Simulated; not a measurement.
# CH3Al (triplet): from Hartree-Fock to the top rungs at a displaced geometry (v2), cc-pVDZ

How much of the correlation energy of CH3Al (triplet) does each wave-function method recover here?

The runs use an electronic-structure code, Gaussian basis; cc-pVDZ, core rule «outside noble gas», up to 6 orbitals frozen.

The runs, in order: UHF; CCSD(T) on ROHF; CCSD(T) on UHF; BCCD(T) on ROHF; CISD as a restricted active space (open shells left free, so some higher excitations enter); CCSDT(Q) on ROHF; CCSDT(Q) on UHF.

31 further runs of the same task are left out: 2 for a known fault of the program, 17 that didn't finish, 12 set aside as unsound or not needed. Runs told in other sessions of the task aren't counted.

## (1) What is computed

The geometry is a PBE0/def2-TZVP stationary point (not a proven minimum) with its atoms shifted at random (size 0.100 Å).

5 atoms, charge 0, spin multiplicity 3.

Atoms are counted from 1 here; the program's logs count them from 0.

Bond lengths: Al1–C2 1.885 Å, Al1–H3 1.567 Å, Al1–H4 1.664 Å, C2–H5 1.181 Å. Angles: C2–Al1–H3 119.0°, C2–Al1–H4 118.7°, H3–Al1–H4 121.6°, Al1–C2–H5 170.5°.

In the tables R marks a restricted open-shell determinant and U an unrestricted one; energies count from the table's Hartree-Fock row.

## (2) UHF

The input, in.yaml:

```yaml
crystal:
  periodic: [false, false, false]
  atoms:
    - {symbol: Al, position_ang: [0.051967, 0.002448, 0.572347]}
    - {symbol: C, position_ang: [-0.112907, 0.010822, -1.305535]}
    - {symbol: H, position_ang: [-0.036287, 1.360438, 1.349008]}
    - {symbol: H, position_ang: [0.046822, -1.458912, 1.367222]}
    - {symbol: H, position_ang: [-0.056237, -0.096005, -2.480509]}
basis:
  gaussian: {orbitals: cc-pVDZ}
magnetization: {spin_polarized: true, initial_magnetization: 2}
hamiltonian: {xc: hf}
output: {orbitals: {seedname: orbitals}}
```

Launch:

```console
> dft run in.yaml --threads 1 --pin off --events-out ev --progress --plain --max-ram 2393MiB
```

Standard output:

```text
Functional definition: HF
  name "HF"
  cite "Fock, Z. Phys. 61, 126 (1930) doi:10.1007/BF01340294"
  parent pbe
  exchange = exact_x
  correlation = 0
443 factors; integrals over basis functions are off by at most 1.3e-3 eV
mean field evaluation 1: about -7656.9344 eV, gradient 9.7e0 eV
mean field evaluation 2: about -7656.9360 eV, gradient 9.7e0 eV
mean field evaluation 4: about -7658.0170 eV, gradient 1.2e0 eV
mean field evaluation 8: about -7658.0413 eV, gradient 1.2e-3 eV
mean field -7658.04125592 eV, -281.4278253483 hartree, gradient 1.3e-5 eV, S^2 2.024646; 0 other end points of the search recorded, 0 dependent functions left out
reference -7658.04125592 eV, -281.4278253483 hartree; 12, 10 occupied and 35, 37 virtual orbitals, 443 factors
Total energy: -7658.04125592 eV, -281.4278253483 hartree
```

It took 0.42 s on 1 thread of Intel Xeon Platinum 8259CL at 2.50GHz, shared host.

From the report: ⟨S²⟩ of the determinant 2.025 (pure triplet: 2.00).

## (3) CCSD(T) on ROHF

Edit in.yaml of step 2 so:

```diff
@@ -10,4 +10,3 @@
   gaussian: {orbitals: cc-pVDZ}
-magnetization: {spin_polarized: true, initial_magnetization: 2}
-hamiltonian: {xc: hf}
-output: {orbitals: {seedname: orbitals}}
+magnetization: {spin_polarized: false, initial_magnetization: 2}
+correlation: {method: ccsd_t, electrons: outside_noble_gas}
```

Same command.

Standard output (excerpt; [...] marks lines left out):

```text
Functional definition: HF
  name "HF"
  cite "Fock, Z. Phys. 61, 126 (1930) doi:10.1007/BF01340294"
  parent pbe
[...]
443 factors; integrals over basis functions are off by at most 1.3e-3 eV
[...]
mean field -7657.83582622 eV, -281.4202759459 hartree, gradient 2.5e-6 eV, S^2 2.000000; 0 other end points of the search recorded, 0 dependent functions left out
[...]
6 core orbitals not correlated: weight in the atoms' cores, before any rotation towards them, 1.000 or more for the frozen orbitals, at most 0.000 for the correlated occupied ones
reference -7657.83582622 eV, -281.4202759459 hartree; 6, 4 occupied and 35, 37 virtual orbitals, 443 factors
second order -4.24246726 eV of doubles, -0.10944263 eV of singles
cycle   1  -5.08311411 eV  change   -7.3e-1 eV  update   6.2e-2
[...]
cycle  11  -5.35110311 eV  change    2.9e-7 eV  update   6.9e-6
perturbative correction -0.10516436 eV, -0.0038647189 hartree
Total energy: -7663.29209369 eV, -281.6207900770 hartree
```

It took 1.3 s on 1 thread of Intel Xeon Platinum 8259CL at 2.50GHz, shared host.

From the report: correlation -5.4563 eV; T1 0.021; largest double amplitude 0.03.

## (4) CCSD(T) on UHF

Edit in.yaml of step 3 so:

```diff
@@ -10,3 +10,3 @@
   gaussian: {orbitals: cc-pVDZ}
-magnetization: {spin_polarized: false, initial_magnetization: 2}
+magnetization: {spin_polarized: true, initial_magnetization: 2}
 correlation: {method: ccsd_t, electrons: outside_noble_gas}
```

Same command.

Standard output (excerpt; [...] marks lines left out):

```text
Functional definition: HF
  name "HF"
  cite "Fock, Z. Phys. 61, 126 (1930) doi:10.1007/BF01340294"
  parent pbe
[...]
443 factors; integrals over basis functions are off by at most 1.3e-3 eV
[...]
mean field -7658.04125592 eV, -281.4278253483 hartree, gradient 1.4e-6 eV, S^2 2.024646; 0 other end points of the search recorded, 0 dependent functions left out
6 core orbitals not correlated: weight in the atoms' cores, before any rotation towards them, 1.000 or more for the frozen orbitals, at most 0.000 for the correlated occupied ones
reference -7658.04125592 eV, -281.4278253483 hartree; 6, 4 occupied and 35, 37 virtual orbitals, 443 factors
second order -4.14799826 eV of doubles, -0.00000000 eV of singles
cycle   1  -4.86391910 eV  change   -7.2e-1 eV  update   6.2e-2
[...]
cycle  11  -5.14949711 eV  change   -1.3e-6 eV  update   6.7e-6
perturbative correction -0.10205567 eV, -0.0037504767 hartree
Total energy: -7663.29280870 eV, -281.6208163532 hartree
```

Wall time 1.2 s (1 thread of Intel Xeon Platinum 8259CL at 2.50GHz, shared host).

From the report: ⟨S²⟩ of the determinant 2.025 (pure triplet: 2.00); correlation -5.2516 eV; T1 0.015; largest double amplitude 0.02.

## (5) BCCD(T) on ROHF

Edit in.yaml of step 4 so:

```diff
@@ -10,3 +10,3 @@
   gaussian: {orbitals: cc-pVDZ}
-magnetization: {spin_polarized: true, initial_magnetization: 2}
-correlation: {method: ccsd_t, electrons: outside_noble_gas}
+magnetization: {spin_polarized: false, initial_magnetization: 2}
+correlation: {method: bccd_t, electrons: outside_noble_gas}
```

The command is unchanged.

Standard output (excerpt; [...] marks lines left out):

```text
Functional definition: HF
  name "HF"
  cite "Fock, Z. Phys. 61, 126 (1930) doi:10.1007/BF01340294"
  parent pbe
[...]
443 factors; integrals over basis functions are off by at most 1.3e-3 eV
[...]
mean field -7657.83582622 eV, -281.4202759459 hartree, gradient 2.5e-6 eV, S^2 2.000000; 0 other end points of the search recorded, 0 dependent functions left out
[...]
6 core orbitals not correlated: weight in the atoms' cores, before any rotation towards them, 1.000 or more for the frozen orbitals, at most 0.000 for the correlated occupied ones
reference -7657.83582622 eV, -281.4202759459 hartree; 6, 4 occupied and 35, 37 virtual orbitals, 443 factors
second order -4.24246726 eV of doubles, -0.10944263 eV of singles
cycle   1  -5.10288521 eV  change   -7.5e-1 eV  update   6.2e-2
[...]
cycle  11  -5.34941568 eV  change    2.8e-6 eV  update   8.0e-6
perturbative correction -0.10735252 eV, -0.0039451323 hartree
Total energy: -7663.29259441 eV, -281.6208084783 hartree
```

It took 1.7 s on 1 thread of Intel Xeon Platinum 8259CL at 2.50GHz, shared host.

From the report: correlation -5.4568 eV; largest double amplitude 0.03.

## (6) CISD as a restricted active space (open shells left free, so some higher excitations enter)

Edit in.yaml of step 5 so:

```diff
@@ -11,2 +11,2 @@
 magnetization: {spin_polarized: false, initial_magnetization: 2}
-correlation: {method: bccd_t, electrons: outside_noble_gas}
+correlation: {active_space: {ras: {orbitals: [4, 2, 35], electrons: 10, max_holes: 2, max_particles: 2}, fixed_orbitals: true}}
```

Same command.

Standard output:

```text
Functional definition: HF
  name "HF"
  cite "Fock, Z. Phys. 61, 126 (1930) doi:10.1007/BF01340294"
  parent pbe
  exchange = exact_x
  correlation = 0
443 factors; integrals over basis functions are off by at most 1.3e-3 eV
mean field evaluation 1: about -7656.8381 eV, gradient 1.2e1 eV
mean field evaluation 2: about -7656.8396 eV, gradient 1.2e1 eV
mean field evaluation 4: about -7657.8276 eV, gradient 1.2e0 eV
mean field evaluation 8: about -7657.8358 eV, gradient 1.7e-3 eV
mean field -7657.83582622 eV, -281.4202759459 hartree, gradient 2.5e-6 eV, S^2 2.000000; 0 other end points of the search recorded, 0 dependent functions left out
reference -7657.83582622 eV, -281.4202759459 hartree; 12, 10 occupied and 35, 37 virtual orbitals, 443 factors
state -7662.84228059 eV, -281.6042597506 hartree
Total energy: -7662.84228059 eV, -281.6042597506 hartree
```

Wall time 2.2 s (1 thread of Intel Xeon Platinum 8259CL at 2.50GHz, shared host).

From the report: 175,701 determinants.

## (7) CCSDT(Q) on ROHF

Edit in.yaml of step 6 so:

```diff
@@ -11,2 +11,2 @@
 magnetization: {spin_polarized: false, initial_magnetization: 2}
-correlation: {active_space: {ras: {orbitals: [4, 2, 35], electrons: 10, max_holes: 2, max_particles: 2}, fixed_orbitals: true}}
+correlation: {method: ccsdt_q, electrons: outside_noble_gas}
```

Same command.

Standard output (excerpt; [...] marks lines left out):

```text
Functional definition: HF
  name "HF"
  cite "Fock, Z. Phys. 61, 126 (1930) doi:10.1007/BF01340294"
  parent pbe
[...]
866 factors; integrals over basis functions are off by at most 2.4e-7 eV
[...]
mean field -7657.83589670 eV, -281.4202785362 hartree, gradient 2.5e-6 eV, S^2 2.000000; 0 other end points of the search recorded, 0 dependent functions left out
[...]
6 core orbitals not correlated: weight in the atoms' cores, before any rotation towards them, 1.000 or more for the frozen orbitals, at most 0.000 for the correlated occupied ones
reference -7657.83589670 eV, -281.4202785362 hartree; 6, 4 occupied and 35, 37 virtual orbitals, 866 factors
second order -4.24250694 eV of doubles, -0.10944227 eV of singles
cycle   1  -5.08311691 eV  change   -7.3e-1 eV  update   6.7e-2
[...]
cycle  17  -5.48129289 eV  change    6.4e-7 eV  update   4.9e-7
perturbative correction -0.00552905 eV, -0.0002031888 hartree
Total energy: -7663.32271865 eV, -281.6219155236 hartree
```

It took 41 s on 1 thread of Intel Xeon Platinum 8259CL at 2.50GHz, shared host; peak memory 0.47 GiB.

From the report: correlation -5.4868 eV; T1 0.021; largest double amplitude 0.03.

## (8) CCSDT(Q) on UHF

Edit in.yaml of step 7 so:

```diff
@@ -10,3 +10,3 @@
   gaussian: {orbitals: cc-pVDZ}
-magnetization: {spin_polarized: false, initial_magnetization: 2}
+magnetization: {spin_polarized: true, initial_magnetization: 2}
 correlation: {method: ccsdt_q, electrons: outside_noble_gas}
```

Launched as before.

Standard output (excerpt; [...] marks lines left out):

```text
Functional definition: HF
  name "HF"
  cite "Fock, Z. Phys. 61, 126 (1930) doi:10.1007/BF01340294"
  parent pbe
[...]
866 factors; integrals over basis functions are off by at most 2.4e-7 eV
[...]
mean field -7658.04132579 eV, -281.4278279158 hartree, gradient 1.5e-6 eV, S^2 2.024646; 0 other end points of the search recorded, 0 dependent functions left out
6 core orbitals not correlated: weight in the atoms' cores, before any rotation towards them, 1.000 or more for the frozen orbitals, at most 0.000 for the correlated occupied ones
reference -7658.04132579 eV, -281.4278279158 hartree; 6, 4 occupied and 35, 37 virtual orbitals, 866 factors
second order -4.14803735 eV of doubles, -0.00000000 eV of singles
cycle   1  -4.86392223 eV  change   -7.2e-1 eV  update   6.7e-2
[...]
cycle  17  -5.27687858 eV  change    5.8e-7 eV  update   5.0e-7
perturbative correction -0.00558091 eV, -0.0002050945 hartree
Total energy: -7663.32378527 eV, -281.6219547212 hartree
```

Wall time 37 s (1 thread of Intel Xeon Platinum 8259CL at 2.50GHz, shared host); peak memory 0.4 GiB.

From the report: ⟨S²⟩ of the determinant 2.025 (pure triplet: 2.00); correlation -5.2825 eV; T1 0.016; largest double amplitude 0.02.

## (9) All levels against the top one

The yardstick is UCCSDT(Q), where the cluster series has nearly closed. Rows without a time are mean-field rows or come out of runs for another level: lower rungs of the coupled-cluster runs, or the Hartree-Fock search.

```csv
method,energy from the lowest ROHF (kJ/mol),from UCCSDT(Q) (kJ/mol),time
ROHF,0.0,+529.5,
UHF,-19.8,+509.7,
RMP2,-419.9,+109.6,
UMP2,-420.0,+109.5,
CISD,-483.0,+46.5,2.2 s
RCCSD,-516.3,+13.2,
UCCSD,-516.7,+12.8,
RCCSD(T),-526.4,+3.1,1.3 s
UCCSD(T),-526.5,+3.0,1.2 s
BCCD(T),-526.5,+3.0,1.7 s
RCCSDT,-528.9,+0.6,
UCCSDT,-529.0,+0.5,
RCCSDT(Q),-529.4,+0.1,41 s
UCCSDT(Q),-529.5,0,37 s
```

Among the levels timed on like hardware and quicker than the yardstick, those that no quicker one beats, quickest first: UCCSD(T) (1.2 s, +3.0 kJ/mol).

## (10) Summary of results

| quantity | value |
| --- | --- |
| UCCSDT(Q) from the ROHF energy | -5.4880 eV |
| RMP2 from UCCSDT(Q) | +109.6 kJ/mol |
| UMP2 from UCCSDT(Q) | +109.5 kJ/mol |
| RCCSD from UCCSDT(Q) | +13.2 kJ/mol |
| RCCSD(T) from UCCSDT(Q) | +3.1 kJ/mol |
| UCCSD(T) from UCCSDT(Q) | +3.0 kJ/mol |
| RCCSDT(Q) from UCCSDT(Q) | +0.1 kJ/mol |
| levels within 1 kcal/mol (43 meV) | RCCSD(T), UCCSD(T), BCCD(T), RCCSDT, UCCSDT, RCCSDT(Q) |
| T1 diagnostic | 0.021 |

**Reading.** RCCSD(T) misses by +3.1 kJ/mol, 0.6 % of the correlation energy. These misses are within one basis, not against nature; the frozen cores of restricted and unrestricted runs differ, which can shift their rows.

With open shells the CI space here admits some higher excitations, so it is larger than plain CISD.

UCCSD(T) reaches 3.0 kJ/mol from the reference in 1.2 s, where UCCSDT(Q) took 37 s.
